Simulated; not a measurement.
# B₂SiH (doublet): one geometry, many settings, part 2 of 2

Gaussian basis; the settings change from run to run.

### 7 CCSD on ROHF/cc-pVDZ

The input, in.yaml:

```yaml
crystal:
  periodic: [false, false, false]
  atoms:
    - {symbol: B, position_ang: [0.000000, -1.102278, -0.760213]}
    - {symbol: Si, position_ang: [0.000000, 0.151019, 0.792273]}
    - {symbol: B, position_ang: [0.000000, 0.594686, -1.102049]}
    - {symbol: H, position_ang: [0.000000, 1.236325, -2.101784]}
basis:
  gaussian: {orbitals: cc-pVDZ}
magnetization: {spin_polarized: false, initial_magnetization: 1}
correlation: {method: ccsd, electrons: outside_noble_gas}
```

Run with:

```sh
$ dft run in.yaml --threads 1 --pin off --events-out ev --progress --plain --max-ram 2393MiB
```

What it wrote:

```text
Functional definition: HF
  name "HF"
  cite "Fock, Z. Phys. 61, 126 (1930) doi:10.1007/BF01340294"
  parent pbe
  exchange = exact_x
  correlation = 0
493 factors; integrals over basis functions are off by at most 9.0e-4 eV
mean field evaluation 1: about -9214.9374 eV, gradient 1.2e1 eV
mean field evaluation 2: about -9215.0435 eV, gradient 1.2e1 eV
mean field evaluation 4: about -9215.9089 eV, gradient 2.3e0 eV
mean field evaluation 8: about -9215.9589 eV, gradient 3.9e-1 eV
mean field evaluation 16: about -9215.9679 eV, gradient 1.1e-4 eV
mean field evaluation 32: about -9215.9673 eV, gradient 4.9e-2 eV
mean field evaluation 64: about -9215.2218 eV, gradient 2.2e-6 eV
mean field evaluation 96: about -9215.2693 eV, gradient 5.7e-1 eV
mean field evaluation 128: about -9215.9620 eV, gradient 3.9e-1 eV
mean field evaluation 160: about -9215.9672 eV, gradient 9.3e-2 eV
mean field evaluation 192: about -9208.2813 eV, gradient 1.5e1 eV
mean field evaluation 224: about -9215.4235 eV, gradient 1.9e-1 eV
mean field evaluation 256: about -9213.9760 eV, gradient 2.1e-4 eV
mean field evaluation 288: about -9212.5214 eV, gradient 3.9e-2 eV
mean field evaluation 320: about -9212.4904 eV, gradient 1.2e1 eV
mean field evaluation 352: about -9215.1977 eV, gradient 1.1e0 eV
mean field evaluation 384: about -9213.4517 eV, gradient 4.5e-2 eV
mean field evaluation 416: about -9212.4938 eV, gradient 7.3e-1 eV
mean field evaluation 448: about -9215.5214 eV, gradient 7.2e0 eV
mean field evaluation 480: about -9214.9322 eV, gradient 1.0e1 eV
mean field evaluation 512: about -9213.4905 eV, gradient 7.1e-1 eV
mean field evaluation 544: about -9213.9760 eV, gradient 1.9e-2 eV
mean field evaluation 576: about -9211.4651 eV, gradient 3.2e-4 eV
mean field evaluation 608: about -9212.5215 eV, gradient 3.8e-4 eV
mean field -9215.96788004 eV, -338.6805727841 hartree, gradient 3.4e-6 eV, S^2 0.750000; 17 other end points of the search recorded, 0 dependent functions left out
mean field evaluation 640: about -9216.6109 eV, gradient 6.9e-4 eV
mean field evaluation 672: about -9216.1099 eV, gradient 5.8e-1 eV
mean field evaluation 704: about -9216.1447 eV, gradient 3.4e-1 eV
mean field evaluation 736: about -9216.1365 eV, gradient 7.7e-5 eV
mean field evaluation 768: about -9216.5753 eV, gradient 6.6e-1 eV
mean field evaluation 800: about -9216.0803 eV, gradient 3.9e-3 eV
mean field evaluation 832: about -9216.0277 eV, gradient 1.9e-1 eV
mean field evaluation 864: about -9214.0061 eV, gradient 1.1e1 eV
mean field evaluation 896: about -9216.2218 eV, gradient 7.0e-1 eV
determinant -9215.96788004 eV, -338.6805727841 hartree, with singles and doubles -9223.68204725 eV, -338.9640632003 hartree
determinant -9215.42351665 eV, -338.6605677986 hartree, with singles and doubles -9222.94827879 eV, -338.9370977068 hartree
determinant -9215.22179999 eV, -338.6531548481 hartree, with singles and doubles -9222.43893952 eV, -338.9183798337 hartree
determinant -9213.97602526 eV, -338.6073734712 hartree, with singles and doubles -9220.51345798 eV, -338.8476196924 hartree
determinant -9213.51679801 eV, -338.5904971810 hartree, with singles and doubles -9221.15587351 eV, -338.8712280274 hartree
determinant -9213.45175129 eV, -338.5881067579 hartree, with singles and doubles -9220.70836480 eV, -338.8547823859 hartree
determinant -9212.52148498 eV, -338.5539201016 hartree, with singles and doubles -9220.47559579 eV, -338.8462282825 hartree
unrestricted determinant -9216.61093795 eV, -338.7042047263 hartree, S^2 1.5168
7 core orbitals not correlated: weight in the atoms' cores, before any rotation towards them, 1.000 or more for the frozen orbitals, at most 0.000 for the correlated occupied ones
reference -9215.96788004 eV, -338.6805727841 hartree; 6, 5 occupied and 38, 39 virtual orbitals, 493 factors
second order -6.94951434 eV of doubles, -0.09000386 eV of singles
cycle   1  -7.71282855 eV  change    1.3e-3 eV  update   2.4e-3
cycle   2  -7.71415250 eV  change   -1.3e-3 eV  update   1.7e-3
cycle   3  -7.71278321 eV  change    1.4e-3 eV  update   9.2e-4
cycle   4  -7.71355809 eV  change   -7.7e-4 eV  update   5.4e-4
cycle   5  -7.71413823 eV  change   -5.8e-4 eV  update   3.6e-4
cycle   6  -7.71443834 eV  change   -3.0e-4 eV  update   2.7e-4
cycle   7  -7.71413468 eV  change    3.0e-4 eV  update   1.9e-4
cycle   8  -7.71407945 eV  change    5.5e-5 eV  update   9.6e-5
cycle   9  -7.71408113 eV  change   -1.7e-6 eV  update   7.0e-5
cycle  10  -7.71412629 eV  change   -4.5e-5 eV  update   4.9e-5
cycle  11  -7.71409662 eV  change    3.0e-5 eV  update   3.1e-5
cycle  12  -7.71410464 eV  change   -8.0e-6 eV  update   9.0e-6
WARN: the results are in doubt because among natural orbitals full CI differs from the method by -0.085 eV
Total energy: -9223.68198468 eV, -338.9640609009 hartree
In doubt: among natural orbitals full CI differs from the method by -0.085 eV
```

It took 9.5 s on 1 thread of Arm Neoverse V2, shared host.

From the report: correlation -7.7141 eV; T1 0.038; largest double amplitude 0.10. The program marks this result as in doubt; its last lines say why.

### 8 CISD/cc-pVDZ

in.yaml: that of step 7 with these lines changed.

```diff
@@ -10,2 +10,3 @@
 magnetization: {spin_polarized: false, initial_magnetization: 1}
-correlation: {method: ccsd, electrons: outside_noble_gas}
+correlation: {active_space: {ras: {orbitals: [5, 1, 38], electrons: 11, max_holes: 2, max_particles: 2}, fixed_orbitals: true}}
+scf: {lower_state_search: off}
```

Same command.

What it wrote:

```text
Functional definition: HF
  name "HF"
  cite "Fock, Z. Phys. 61, 126 (1930) doi:10.1007/BF01340294"
  parent pbe
  exchange = exact_x
  correlation = 0
these checks for a lower state are left out or cut short: stability, starts, cluster_reference, orbital_swaps, neighbouring_geometries, increment
493 factors; integrals over basis functions are off by at most 9.0e-4 eV
mean field evaluation 1: about -9214.9374 eV, gradient 1.2e1 eV
mean field evaluation 2: about -9215.0435 eV, gradient 1.2e1 eV
mean field evaluation 4: about -9215.9089 eV, gradient 2.3e0 eV
mean field evaluation 8: about -9215.9589 eV, gradient 3.9e-1 eV
mean field evaluation 16: about -9215.9679 eV, gradient 1.1e-4 eV
mean field -9215.96788004 eV, -338.6805727841 hartree, gradient 3.4e-6 eV, S^2 0.750000; 0 other end points of the search recorded, 0 dependent functions left out
reference -9215.96788004 eV, -338.6805727841 hartree; 13, 12 occupied and 38, 39 virtual orbitals, 493 factors
state -9222.79111003 eV, -338.9313218614 hartree
Total energy: -9222.79111003 eV, -338.9313218614 hartree
Checks for a lower state left out: stability, starts, cluster_reference, orbital_swaps, neighbouring_geometries, increment
```

Run time: 2.5 s. Hardware: 1 thread of Arm Neoverse V2, shared host.

From the report: 49,580 determinants.

### 9 NEVPT2(3,5)/6-31G

The input, in.yaml:

```yaml
crystal:
  periodic: [false, false, false]
  atoms:
    - {symbol: B, position_ang: [0.000000, -1.102278, -0.760213]}
    - {symbol: Si, position_ang: [0.000000, 0.151019, 0.792273]}
    - {symbol: B, position_ang: [0.000000, 0.594686, -1.102049]}
    - {symbol: H, position_ang: [0.000000, 1.236325, -2.101784]}
basis:
  gaussian: {orbitals: 6-31G}
magnetization: {spin_polarized: false, initial_magnetization: 1}
correlation: {method: sc_nevpt2, electrons: outside_noble_gas, active_space: {window: {electrons: 3, orbitals: 5}}}
```

Same command.

What it wrote:

```text
Functional definition: HF
  name "HF"
  cite "Fock, Z. Phys. 61, 126 (1930) doi:10.1007/BF01340294"
  parent pbe
  exchange = exact_x
  correlation = 0
424 factors; integrals over basis functions are off by at most 2.5e-4 eV
mean field evaluation 1: about -9213.2684 eV, gradient 1.0e1 eV
mean field evaluation 2: about -9213.3430 eV, gradient 1.0e1 eV
mean field evaluation 4: about -9214.0432 eV, gradient 3.1e0 eV
mean field evaluation 8: about -9214.1159 eV, gradient 3.8e-1 eV
mean field evaluation 16: about -9214.1253 eV, gradient 2.4e-4 eV
mean field evaluation 32: about -9213.6266 eV, gradient 1.4e0 eV
mean field evaluation 64: about -9214.1233 eV, gradient 1.4e-1 eV
mean field evaluation 96: about -9212.5500 eV, gradient 1.1e1 eV
mean field -9214.12525689 eV, -338.6128576321 hartree, gradient 7.7e-6 eV, S^2 0.750000; 10 other end points of the search recorded, 0 dependent functions left out
reference -9214.12525689 eV, -338.6128576321 hartree; 13, 12 occupied and 20, 21 virtual orbitals, 424 factors
state -9215.20368591 eV, -338.6524891678 hartree
state -9215.20368591 eV, -338.6524891678 hartree; corrected -9219.30510856 eV, -338.8032136700 hartree
Total energy: -9219.30510856 eV, -338.8032136700 hartree
```

Run time: 2.3 s. Hardware: 1 thread of Arm Neoverse V2, shared host.

From the report: 50 determinants; active occupations 1.86, 0.98, 0.13, 0.02, 0.00.

### 10 CASSCF(1,2)/6-31G

in.yaml: that of step 9 with these lines changed.

```diff
@@ -10,2 +10,3 @@
 magnetization: {spin_polarized: false, initial_magnetization: 1}
-correlation: {method: sc_nevpt2, electrons: outside_noble_gas, active_space: {window: {electrons: 3, orbitals: 5}}}
+correlation: {active_space: {window: {electrons: 1, orbitals: 2}}}
+output: {forces: true}
```

The command is unchanged.

What it wrote:

```text
Functional definition: HF
  name "HF"
  cite "Fock, Z. Phys. 61, 126 (1930) doi:10.1007/BF01340294"
  parent pbe
  exchange = exact_x
  correlation = 0
424 factors; integrals over basis functions are off by at most 2.5e-4 eV
mean field evaluation 1: about -9213.2684 eV, gradient 1.0e1 eV
mean field evaluation 2: about -9213.3430 eV, gradient 1.0e1 eV
mean field evaluation 4: about -9214.0432 eV, gradient 3.1e0 eV
mean field evaluation 8: about -9214.1159 eV, gradient 3.8e-1 eV
mean field evaluation 16: about -9214.1253 eV, gradient 2.4e-4 eV
mean field evaluation 32: about -9213.6266 eV, gradient 1.4e0 eV
mean field evaluation 64: about -9214.1233 eV, gradient 1.4e-1 eV
mean field evaluation 96: about -9212.5500 eV, gradient 1.1e1 eV
mean field -9214.12525689 eV, -338.6128576321 hartree, gradient 7.7e-6 eV, S^2 0.750000; 10 other end points of the search recorded, 0 dependent functions left out
reference -9214.12525689 eV, -338.6128576321 hartree; 13, 12 occupied and 20, 21 virtual orbitals, 424 factors
state -9214.12525689 eV, -338.6128576321 hartree
the calculation of the forces begins
Total energy: -9214.12525689 eV, -338.6128576321 hartree
Atom 0 at     0.000000    -1.102278    -0.760213 Å, force    -0.000000     2.060928     1.482758 eV/Å
Atom 1 at     0.000000     0.151019     0.792273 Å, force     0.000000    -1.458632    -0.091672 eV/Å
Atom 2 at     0.000000     0.594686    -1.102049 Å, force     0.000000    -0.695525    -1.895562 eV/Å
Atom 3 at     0.000000     1.236325    -2.101784 Å, force    -0.000000     0.093230     0.504476 eV/Å
Dipole moment:    -0.000000     0.013690    -0.039741 e Å
```

It took 1.2 s on 1 thread of Arm Neoverse V2, shared host.

From the report: 2 determinants; active occupations 1.00, 0.00. With so small a space the active step adds no correlation: the energy is the mean field's.

### 11 All runs side by side

 † marks a result that the program doubts.

```csv
level,correlated,functions,energy (eV),time
MP2 on UHF/def2-SVP,valence,51,-9218.6355,0.31 s
"CASCI(9,7)/6-31G",,33,-9215.5107,0.97 s
CCSD on UHF/6-31++G**,outside noble gas,67,-9223.0534,2.2 s
HF (ROHF)/cc-pVDZ,,51,-9215.9679,1.3 s
CCSD on UHF/STO-3G †,all,20,-9111.3578,1.3 s
CCSD on ROHF/cc-pVDZ †,outside noble gas,51,-9223.6820,9.5 s
CISD/cc-pVDZ,outside noble gas,51,-9222.7911,2.5 s
"NEVPT2(3,5)/6-31G",outside noble gas,33,-9219.3051,2.3 s
"CASSCF(1,2)/6-31G",,33,-9214.1253,1.2 s
```

### 12 Results

What follows sums up all 2 parts.

| quantity | value |
| --- | --- |
| runs | 9 |
| quickest | MP2 on UHF/def2-SVP, 0.31 s |
| slowest | CCSD on ROHF/cc-pVDZ †, 9.5 s |

Total energies in different bases, with other cores or another treatment of relativity can't be set against each other. CCSD on ROHF/cc-pVDZ † took 31 times as long as MP2 on UHF/def2-SVP; the jobs differ in more than the method.
